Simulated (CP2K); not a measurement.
# AM1 run of CH2Cl2 (dichloromethane)

Aim: the vertical ionisation energy of CH2Cl2 (dichloromethane) at AM1, from 2 runs. 

The results are computed with CP2K 2026.2.

5 further runs of the same task are left out: 5 that didn't finish.

**What was measured.**

From NIST CCCBDB, for the gas: dipole moment 1.6 D.

The runs below are set against these values where they give the same quantity.

## Step 1: The structure to begin with

The species is CH2Cl2 (5 atoms), meant as a singlet with charge 0. As SMILES, `ClCCl`. The coordinates come from a PBE0-D4/def2-TZVP relaxation.

Bond lengths: Cl1–C2 1.762 Å, C2–Cl3 1.762 Å, C2–H4 1.086 Å, C2–H5 1.086 Å. Angles: Cl1–C2–Cl3 112.9°, Cl1–C2–H4 108.1°, Cl1–C2–H5 108.1°, Cl3–C2–H4 108.1°, Cl3–C2–H5 108.1°, H4–C2–H5 111.4°.

## Step 2: A single-point energy at AM1

Input file calc.inp:

```
&GLOBAL
    PROJECT_NAME calc
    RUN_TYPE ENERGY
    PRINT_LEVEL MEDIUM
&END GLOBAL

&FORCE_EVAL
    METHOD QUICKSTEP
    &DFT
        &QS
            METHOD AM1
            EPS_DEFAULT 1.0E-10
            &SE
                &COULOMB
                    CUTOFF [angstrom] 50
                    RC_RANGE [angstrom] 0
                &END COULOMB
                &EXCHANGE
                    CUTOFF [angstrom] 50
                    RC_RANGE [angstrom] 0
                &END EXCHANGE
            &END SE
        &END QS
        &POISSON
            PERIODIC NONE
            POISSON_SOLVER ANALYTIC
        &END POISSON
        # self-consistent field
        &SCF
            SCF_GUESS ATOMIC
            EPS_SCF 1.0E-07
            MAX_SCF 80
            ADDED_MOS 8
            &DIAGONALIZATION
                ALGORITHM STANDARD
            &END DIAGONALIZATION
            &MIXING
                METHOD DIRECT_P_MIXING
                ALPHA 0.4
            &END MIXING
        &END SCF
        &PRINT
            &MOMENTS
                PERIODIC F
                REFERENCE COM
                MAX_MOMENT 1
            &END MOMENTS
            &MO ON
                ENERGIES T
                OCCUPATION_NUMBERS T
                NDIGITS 6
                &EACH
                    QS_SCF 0
                &END EACH
                ADD_LAST NUMERIC
            &END MO
            &HIRSHFELD OFF
            &END HIRSHFELD
        &END PRINT
    &END DFT
    # atoms, cell and kinds
    &SUBSYS
        &CELL
            ABC 18.2 18.3 18
            PERIODIC NONE
        &END CELL
        &COORD
            Cl     1.630750    -0.338670     0.265360
            C     -0.101090    -0.082670     0.062890
            Cl    -0.474220     1.284450    -0.984760
            H     -0.525010    -0.976700    -0.384090
            H     -0.530410     0.113600     1.040610
        &END COORD
        &TOPOLOGY
            &CENTER_COORDINATES
            &END CENTER_COORDINATES
        &END TOPOLOGY
    &END SUBSYS
&END FORCE_EVAL
```

The run is started by

```bash
$ OMP_NUM_THREADS=1 cp2k.psmp -i calc.inp > calc.out 2>&1
```

Standard output, cut to the lines that bear on the results:

```text
CP2K| version string:                                       CP2K version 2026.2
[...]
 GLOBAL| Method name                                                        CP2K
[...]
 GLOBAL| Run type                                                         ENERGY
[...]
 *** WARNING in qs_environment.F:2210 :: More added MOs requested than     ***
 *** available. The full set of unoccupied MOs will be used. Use           ***
 *** 'ADDED_MOS -1' to always use all available MOs and to get rid of this ***
[...]
                             - Atoms:                                          5
[...]
                             - Spherical basis functions:                     14
[...]
 Number of electrons:                                                         20
[...]
     1 P_Mix/Diag. 0.40E+00    0.0     0.72267217       -30.2651393227 -3.03E+01
[...]
    19 DIIS/Diag.  0.69E-07    0.0     0.00000010       -33.2042195568 -2.77E-13
  *** SCF run converged in    19 steps ***
  Core-core repulsion energy [eV]:                            874.77526071322143
  Core Hamiltonian energy [eV]:                             -1465.13198719082334
  Two-electron integral energy [eV]:                         -626.35207508233293
  Electronic energy [eV]:                                   -1778.30802473198969
  Total energy [eV]:                                         -903.53276401876849
  Atomic reference energy [eV]:                               902.44896451107979
  Heat of formation [kcal/mol]:                               -24.99301236743399
[...]
 SE_DIPOLE| Moment [Debye]          1.07801593       0.88159222      -0.67058181
 SE_DIPOLE| Derivative [a.u.]       0.00000000       0.00000000       0.00000000
 ENERGY| Total FORCE_EVAL ( QS ) energy [hartree]            -33.204219556848145
[...]
```

It took 0.26 s on 1 thread of Arm Neoverse V1, shared host.

## Step 3: The doublet cation, same level

Input file run.inp:

```
&GLOBAL
  PROJECT_NAME run
  RUN_TYPE ENERGY
  PRINT_LEVEL MEDIUM
&END GLOBAL

&FORCE_EVAL
  METHOD QUICKSTEP
  &DFT
    CHARGE 1
    MULTIPLICITY 2
    SPIN_POLARIZED T
    &QS
      METHOD AM1
      EPS_DEFAULT 1.0E-10
      &SE
        &COULOMB
          CUTOFF [angstrom] 50
          RC_RANGE [angstrom] 0
        &END COULOMB
        &EXCHANGE
          CUTOFF [angstrom] 50
          RC_RANGE [angstrom] 0
        &END EXCHANGE
      &END SE
    &END QS
    # cluster boundary conditions
    &POISSON
      PERIODIC NONE
      POISSON_SOLVER ANALYTIC
    &END POISSON
    &SCF
      SCF_GUESS ATOMIC
      EPS_SCF 1.0E-07
      MAX_SCF 80
      ADDED_MOS 8
      &DIAGONALIZATION
        ALGORITHM STANDARD
      &END DIAGONALIZATION
      &MIXING
        METHOD DIRECT_P_MIXING
        ALPHA 0.4
      &END MIXING
    &END SCF
    &PRINT
      &MOMENTS
        PERIODIC F
        REFERENCE COM
        MAX_MOMENT 1
      &END MOMENTS
      &MO ON
        ENERGIES T
        OCCUPATION_NUMBERS T
        NDIGITS 6
        &EACH
          QS_SCF 0
        &END EACH
        ADD_LAST NUMERIC
      &END MO
      &HIRSHFELD OFF
      &END HIRSHFELD
    &END PRINT
  &END DFT
  &SUBSYS
    &CELL
      ABC 18.2 18.3 18
      PERIODIC NONE
    &END CELL
    &COORD
      Cl     1.630750    -0.338670     0.265360
      C     -0.101090    -0.082670     0.062890
      Cl    -0.474220     1.284450    -0.984760
      H     -0.525010    -0.976700    -0.384090
      H     -0.530410     0.113600     1.040610
    &END COORD
    &TOPOLOGY
      &CENTER_COORDINATES
      &END CENTER_COORDINATES
    &END TOPOLOGY
  &END SUBSYS
&END FORCE_EVAL
```

The run is started by

```bash
$ OMP_NUM_THREADS=1 cp2k.psmp -i run.inp -o run.out
```

Standard output, cut to the lines that bear on the results:

```text
CP2K| version string:                                       CP2K version 2026.2
[...]
 GLOBAL| Method name                                                        CP2K
[...]
 GLOBAL| Run type                                                         ENERGY
[...]
 *** WARNING in qs_environment.F:2191 :: More ADDED_MOs requested for beta ***
 *** spin than available.                                                  ***
 *** WARNING in qs_environment.F:2210 :: More added MOs requested than     ***
 *** available. The full set of unoccupied MOs will be used. Use           ***
 *** 'ADDED_MOS -1' to always use all available MOs and to get rid of this ***
[...]
                             - Atoms:                                          5
[...]
                             - Spherical basis functions:                     14
[...]
 Number of electrons:                                                         10
[...]
     1 P_Mix/Diag. 0.40E+00    0.0     0.37829180       -29.6348319829 -2.96E+01
[...]
    23 DIIS/Diag.  0.11E-06    0.0     0.00000009       -32.7858598090 -1.78E-13
  *** SCF run converged in    23 steps ***
  Core-core repulsion energy [eV]:                            874.77526071322143
  Core Hamiltonian energy [eV]:                             -1405.39075637020574
  Two-electron integral energy [eV]:                         -723.06624134780327
  Electronic energy [eV]:                                   -1766.92387704410726
  Total energy [eV]:                                         -892.14861633088583
  Atomic reference energy [eV]:                               902.44896451107979
  Heat of formation [kcal/mol]:                               237.53169071416940
[...]
 SE_DIPOLE| Moment [Debye]          1.73002205       1.41476057      -1.07610974
 SE_DIPOLE| Derivative [a.u.]       0.00000000       0.00000000       0.00000000
 ENERGY| Total FORCE_EVAL ( QS ) energy [hartree]            -32.785859809034740
[...]
```

Wall time 0.28 s (1 thread of Arm Neoverse V1, shared host).

## Step 4: Outcome

Level: AM1.

```
                                          quantity           value
                      singlet CH2Cl2: total energy    -33.20422 Eh
                     singlet CH2Cl2: dipole moment          1.55 D
                       singlet CH2Cl2: HOMO energy       -11.48 eV
                       singlet CH2Cl2: LUMO energy         0.46 eV
                     singlet CH2Cl2: HOMO–LUMO gap        11.95 eV
                 singlet CH2Cl2: heat of formation  -25.0 kcal/mol
                      doublet cation: total energy    -32.78586 Eh
doublet cation: HOMO energy (highest over α and β)       -17.23 eV
 doublet cation: LUMO energy (lowest over α and β)       -11.28 eV
                 doublet cation: heat of formation  237.5 kcal/mol
vertical ionisation energy (to the doublet cation)       11.384 eV
```

In words: Removing an electron at fixed nuclei costs 11.38 eV (263 kcal/mol). Experiment gives 1.60 D for the dipole moment (NIST CCCBDB), so the computed value is 0.05 D (3 %) too low.
